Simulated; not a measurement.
# CH6AlB (SMILES B[CH2][AlH2]): single points off equilibrium

The atoms stand at a structure displaced at random from a GFN2-xTB minimum. How far do the functionals agree with CCSD(T) there?

Program: an electronic-structure code, Gaussian basis. Level of theory: single points in def2-TZVPP. These are calculated values, not measurements.

Cores are frozen in the correlated methods. B3LYP uses VWN-RPA correlation.

**1. The system as given**

9 atoms, charge 0, spin multiplicity 1.

Atoms are counted from 1 here; the program's logs count them from 0.

Bond lengths: B1–C2 1.490 Å, B1–H4 1.130 Å, B1–H5 1.383 Å, C2–Al3 2.133 Å, C2–H7 1.042 Å, Al3–H8 1.425 Å, Al3–H9 1.656 Å. Angles: C2–B1–H4 104.1°, C2–B1–H5 131.6°, H4–B1–H5 124.1°, B1–C2–Al3 93.2°, B1–C2–H7 126.6°, Al3–C2–H7 103.3°, C2–Al3–H8 114.8°, C2–Al3–H9 137.7°, H8–Al3–H9 105.6°.

Geometry (Å):

```mol
CH6AlB
  3D, bonds by distance, orders not assigned

  9  7  0  0  0  0  0  0  0  0999 V2000
   -0.5330    0.5557   -1.0754 B   0  0
    0.7783    0.0418   -0.5900 C   0  0
   -0.0539   -0.7100    1.2247 Al  0  0
   -1.0114   -0.3392   -1.5727 H   0  0
   -1.1664    1.7722   -0.8951 H   0  0
    1.4540    1.3126   -0.0410 H   0  0
    1.3036   -0.7744   -0.9679 H   0  0
   -0.6216   -2.0131    1.1267 H   0  0
   -0.5731   -0.1062    2.6763 H   0  0
  1  2  8  0
  1  4  8  0
  1  5  8  0
  2  3  8  0
  2  7  8  0
  3  8  8  0
  3  9  8  0
M  END
```

**2. CCSD(T)/def2-TZVPP**

Input file run/in.yaml:

```yaml
crystal:
  periodic: [false, false, false]
  atoms:
    - {symbol: B, position_ang: [-0.533000, 0.555700, -1.075400]}
    - {symbol: C, position_ang: [0.778300, 0.041800, -0.590000]}
    - {symbol: Al, position_ang: [-0.053900, -0.710000, 1.224700]}
    - {symbol: H, position_ang: [-1.011400, -0.339200, -1.572700]}
    - {symbol: H, position_ang: [-1.166400, 1.772200, -0.895100]}
    - {symbol: H, position_ang: [1.454000, 1.312600, -0.041000]}
    - {symbol: H, position_ang: [1.303600, -0.774400, -0.967900]}
    - {symbol: H, position_ang: [-0.621600, -2.013100, 1.126700]}
    - {symbol: H, position_ang: [-0.573100, -0.106200, 2.676300]}
basis:
  gaussian: {orbitals: def2-TZVPP}
correlation: {method: ccsd_t}
output: {forces: true}
```

The command line of these runs was not kept.

Standard output, cut to the lines that bear on the results:

```text
Functional definition: HF
  name "HF"
  cite "Fock, Z. Phys. 61, 126 (1930) doi:10.1007/BF01340294"
  parent pbe
[...]
1080 factors; integrals over basis functions are off by at most 8.8e-4 eV
[...]
mean field -8377.03264070 eV, -307.8502713891 hartree, gradient 2.7e-6 eV, S^2 0.000000; 0 other end points of the search recorded, 0 dependent functions left out
7 core orbitals not correlated: weight in the atoms' cores, before any rotation towards them, 1.000 or more for the frozen orbitals, at most 0.000 for the correlated occupied ones
reference -8377.03264070 eV, -307.8502713891 hartree; 8, 8 occupied and 173, 173 virtual orbitals, 1080 factors
second order -10.19002571 eV of doubles, -0.00000000 eV of singles
cycle   1  -10.94370021 eV  change   -7.5e-1 eV  update   8.6e-2
[...]
cycle  11  -11.41150320 eV  change   -5.6e-6 eV  update   5.9e-6
perturbative correction -0.45084907 eV, -0.0165683977 hartree
[...]
Total energy: -8388.89499297 eV, -308.2862047943 hartree
Atom 0 at    -0.533000     0.555700    -1.075400 Å, force    -0.576395     2.338576     0.397258 eV/Å
Atom 1 at     0.778300     0.041800    -0.590000 Å, force     0.418115     5.928875     4.206077 eV/Å
Atom 2 at    -0.053900    -0.710000     1.224700 Å, force     0.309883     2.914663     0.183511 eV/Å
Atom 3 at    -1.011400    -0.339200    -1.572700 Å, force    -1.822085    -1.003996    -1.296686 eV/Å
Atom 4 at    -1.166400     1.772200    -0.895100 Å, force     1.463761    -2.549955    -0.169688 eV/Å
Atom 5 at     1.454000     1.312600    -0.041000 Å, force    -1.023660    -3.905359    -1.431639 eV/Å
Atom 6 at     1.303600    -0.774400    -0.967900 Å, force     1.214335    -1.073866    -0.664388 eV/Å
Atom 7 at    -0.621600    -2.013100     1.126700 Å, force    -0.721916    -2.881462    -0.431388 eV/Å
Atom 8 at    -0.573100    -0.106200     2.676300 Å, force     0.737961     0.232524    -0.793057 eV/Å
Dipole moment:     0.342772    -0.151780     0.110515 e Å
```

Run time: 70 s. Hardware: 4 threads, shared host; peak memory 3.8 GiB.

**3. PBE0-D4/def2-TZVPP**

run/in.yaml, as its differences from that of step 2:

```diff
@@ -14,3 +14,3 @@
   gaussian: {orbitals: def2-TZVPP}
-correlation: {method: ccsd_t}
-output: {forces: true}
+hamiltonian: {xc: pbe0, dispersion: d4}
+output: {forces: true, orbitals: {seedname: orbitals}}
```

Standard output, cut to the lines that bear on the results:

```text
Functional definition: PBE0
  name "PBE0"
  cite "Adamo & Barone, J. Chem. Phys. 110, 6158 (1999) doi:10.1063/1.478522"
  cite "Perdew, Burke & Ernzerhof, Phys. Rev. Lett. 77, 3865 (1996) doi:10.1103/PhysRevLett.77.3865"
[... 1 set-up line as earlier in the session ...]
[...]
1003 factors; their error is unknown
[...]
mean field -8399.52244837 eV, -308.6767565767 hartree, gradient 3.4e-5 eV, S^2 0.000000; 0 other end points of the search recorded, 0 dependent functions left out
[...]
reference -8399.52248540 eV, -308.6767579378 hartree; 15, 15 occupied and 173, 173 virtual orbitals, 1003 factors
Total energy: -8399.65069402 eV, -308.6814695174 hartree
Atom 0 at    -0.533000     0.555700    -1.075400 Å, force    -0.274147     2.235050     0.574902 eV/Å
Atom 1 at     0.778300     0.041800    -0.590000 Å, force     0.091893     6.196951     4.220909 eV/Å
Atom 2 at    -0.053900    -0.710000     1.224700 Å, force     0.405617     2.988405     0.049834 eV/Å
Atom 3 at    -1.011400    -0.339200    -1.572700 Å, force    -1.788038    -1.032293    -1.320030 eV/Å
Atom 4 at    -1.166400     1.772200    -0.895100 Å, force     1.447050    -2.539524    -0.173843 eV/Å
Atom 5 at     1.454000     1.312600    -0.041000 Å, force    -1.089080    -4.105302    -1.501159 eV/Å
Atom 6 at     1.303600    -0.774400    -0.967900 Å, force     1.235010    -1.082487    -0.659970 eV/Å
Atom 7 at    -0.621600    -2.013100     1.126700 Å, force    -0.739793    -2.901372    -0.430208 eV/Å
Atom 8 at    -0.573100    -0.106200     2.676300 Å, force     0.711488     0.240572    -0.760435 eV/Å
Dipole moment:     0.335210    -0.149481     0.104132 e Å
```

It took 1.6 s on 4 threads, shared host; peak memory 0.36 GiB.

**4. wB97M-V/def2-TZVPP**

run/in.yaml, as its differences from that of step 3:

```diff
@@ -14,3 +14,3 @@
   gaussian: {orbitals: def2-TZVPP}
-hamiltonian: {xc: pbe0, dispersion: d4}
-output: {forces: true, orbitals: {seedname: orbitals}}
+hamiltonian: {xc: {name: wB97M-V}}
+output: {forces: true}
```

Standard output, cut to the lines that bear on the results:

```text
Functional definition: wB97M-V
  name "wB97M-V"
  cite "Mardirossian & Head-Gordon, J. Chem. Phys. 144, 214110 (2016) doi:10.1063/1.4952647"
  cite "Becke, J. Chem. Phys. 107, 8554 (1997) doi:10.1063/1.475007"
  cite "Vydrov & Van Voorhis, J. Chem. Phys. 133, 244103 (2010) doi:10.1063/1.3521275"
  # Of w^i u^j: cxij and so on, Table III.
[...]
  gx(w, u) = 1 - cx + cx01*u + cx10*w
  gss(w, u) = css00 + css04*u^4 + css10*w + css20*w^2 + css43*w^4*u^3
  gos(w, u) = cos00 + cos10*w + (cos20 + cos21*u)*w^2 + (cos60 + cos61*u)*w^6
[...]
      + integral(e_c_pw_mod_opposite_spin*gos(b97_w_opposite, b97_u_opposite)) + vv10(b, c)
975 factors; their error is unknown
274 factors; integrals over basis functions are off by at most 1.9e-5 eV
[...]
Total energy: -8403.35899298 eV, -308.8177469908 hartree
Atom 0 at    -0.533000     0.555700    -1.075400 Å, force    -0.347041     2.186876     0.505231 eV/Å
Atom 1 at     0.778300     0.041800    -0.590000 Å, force     0.163421     6.147934     4.243449 eV/Å
Atom 2 at    -0.053900    -0.710000     1.224700 Å, force     0.289773     2.884273     0.150419 eV/Å
Atom 3 at    -1.011400    -0.339200    -1.572700 Å, force    -1.739675    -0.912158    -1.245859 eV/Å
Atom 4 at    -1.166400     1.772200    -0.895100 Å, force     1.498133    -2.623059    -0.178853 eV/Å
Atom 5 at     1.454000     1.312600    -0.041000 Å, force    -1.129423    -4.124875    -1.519450 eV/Å
Atom 6 at     1.303600    -0.774400    -0.967900 Å, force     1.170450    -1.007394    -0.637245 eV/Å
Atom 7 at    -0.621600    -2.013100     1.126700 Å, force    -0.669312    -2.747847    -0.426457 eV/Å
Atom 8 at    -0.573100    -0.106200     2.676300 Å, force     0.763675     0.196251    -0.891236 eV/Å
Dipole moment:     0.338338    -0.160995     0.106191 e Å
```

Run time: 4.6 s. Hardware: 4 threads, shared host; peak memory 0.48 GiB.

**5. r2SCAN-D4/def2-TZVPP**

run/in.yaml, as its differences from that of step 4:

```diff
@@ -14,3 +14,3 @@
   gaussian: {orbitals: def2-TZVPP}
-hamiltonian: {xc: {name: wB97M-V}}
+hamiltonian: {xc: r2scan, dispersion: d4}
 output: {forces: true}
```

The log in run was not kept; the run's report gives a total energy of -8403.221160 eV.

Wall time 2.2 s (4 threads, shared host); peak memory 0.21 GiB.

**6. PBE-D4/def2-TZVPP**

run/in.yaml, as its differences from that of step 5:

```diff
@@ -14,3 +14,3 @@
   gaussian: {orbitals: def2-TZVPP}
-hamiltonian: {xc: r2scan, dispersion: d4}
+hamiltonian: {xc: pbe, dispersion: d4}
 output: {forces: true}
```

The log in run was not kept; the run's report gives a total energy of -8398.667640 eV.

Wall time 1.1 s (4 threads, shared host); peak memory 0.19 GiB.

**7. B3LYP-D4/def2-TZVPP**

run/in.yaml, as its differences from that of step 6:

```diff
@@ -14,3 +14,3 @@
   gaussian: {orbitals: def2-TZVPP}
-hamiltonian: {xc: pbe, dispersion: d4}
+hamiltonian: {xc: {name: B3LYP}, dispersion: d4}
 output: {forces: true}
```

The log in run was not kept; the run's report gives a total energy of -8406.537936 eV.

Wall time 1.6 s (4 threads, shared host); peak memory 0.36 GiB.

**8. HSE06-D4/def2-TZVPP**

run/in.yaml, as its differences from that of step 7:

```diff
@@ -14,3 +14,3 @@
   gaussian: {orbitals: def2-TZVPP}
-hamiltonian: {xc: {name: B3LYP}, dispersion: d4}
+hamiltonian: {xc: hse06, dispersion: d4}
 output: {forces: true}
```

The log in run was not kept; the run's report gives a total energy of -8399.340567 eV.

Run time: 1.8 s. Hardware: 4 threads, shared host; peak memory 0.38 GiB.

**9. The levels compared**

```csv
method,RMS force component (eV/Å),RMS error against CCSD(T) (eV/Å),angle to CCSD(T) forces (°),dipole (D)
CCSD(T),2.054,reference,reference,1.88
PBE0-D4,2.100,0.122,3.1,1.83
wB97M-V,2.081,0.111,3.0,1.87
r2SCAN-D4,2.062,0.119,3.3,1.85
PBE-D4,2.044,0.143,4.0,1.84
B3LYP-D4,2.033,0.114,3.1,1.81
HSE06-D4,2.098,0.121,3.1,1.83
```

Energy less the free neutral atoms in their ground states at the same level (atoms from separate runs):

Differences are taken before rounding.

```csv
method,rung,energy less atoms (eV),from CCSD(T) (eV)
PBE-D4,GGA,-27.591,-0.867
r2SCAN-D4,meta-GGA,-27.561,-0.836
PBE0-D4,hybrid,-27.283,-0.558
B3LYP-D4,hybrid,-27.501,-0.776
HSE06-D4,screened hybrid,-27.299,-0.575
wB97M-V,range-separated hybrid,-27.474,-0.750
Hartree-Fock,wavefunction,-20.469,+6.256
MP2,wavefunction,-26.707,+0.017
CCSD,wavefunction,-26.396,+0.329
CCSD(T),wavefunction,-26.725,0
```

What each level took, beside its miss in the forces (shared host):

```csv
method,time,RMS force error (eV/Å)
CCSD(T),70 s,0
PBE0-D4,1.6 s,0.122
wB97M-V,4.6 s,0.111
r2SCAN-D4,2.2 s,0.119
PBE-D4,1.1 s,0.143
B3LYP-D4,1.6 s,0.114
HSE06-D4,1.8 s,0.121
```

**10. Results**

| quantity | value |
| --- | --- |
| energy less free atoms, CCSD(T)/def2-TZVPP | -26.725 eV |
| RMS force component | 2.033 to 2.100 eV/Å over the methods |
| RMS force error | PBE0-D4 0.122, wB97M-V 0.111, r2SCAN-D4 0.119, PBE-D4 0.143, B3LYP-D4 0.114, HSE06-D4 0.121 eV/Å |
| HOMO and LUMO, PBE0-D4 | -8.07 and -2.44 eV |
| T1 diagnostic | 0.014 |

Against CCSD(T) the functionals' energies less atoms differ by -0.867 to -0.558 eV, PBE-D4 by -0.867 eV. CCSD(T) in triple zeta still lacks some correlation energy of the bonds, so part of these gaps is its own basis error and they don't rank the functionals. The forces of wB97M-V come nearest to CCSD(T), those of PBE-D4 are farthest. Frozen-core CCSD(T) forces in triple zeta carry basis errors of their own, and this is one geometry, so small gaps rank nothing.
